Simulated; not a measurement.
Band gap of pyrite PtSb2: levels of theory against measurement

Reference value: 0.11 eV (measured, low temperature, not corrected to a static lattice; as tabulated in Saeed et al. (2013), arXiv:1402.4256).

Problem. What do LDA+SOC, PBE+SOC, PBEsol+SOC, r²SCAN+SOC give, and how far is each from the reference?

Solution. 
| level (code) | value (eV) | difference (eV) |
|---|---|---|
| LDA+SOC | 0.00 | -0.11 |
| PBE+SOC | 0.00 | -0.11 |
| PBEsol+SOC | 0.00 | -0.11 |
| r²SCAN+SOC | 0.05 (indirect) | -0.06 |

The reference is too small against the doubts on it for a ranking. No gap at all, against the measurement: LDA+SOC, PBE+SOC, PBEsol+SOC.

Density-functional values are differences of (generalised) Kohn–Sham levels of a static lattice; semilocal ones lie below quasiparticle gaps as a rule. Measured values hold zero-point and thermal shifts unless a correction is named. A gap of zero means that the bands touch or overlap; how far they overlap is not shown.  Values are at the measured cell (atoms relaxed with PBEsol). Cutoffs differ between the levels. The program's density-functional and Hartree–Fock values are scalar-relativistic unless marked +SOC, with PAW data made under PBE.

Differences are worked out from the printed values.

The program is a first-principles code.
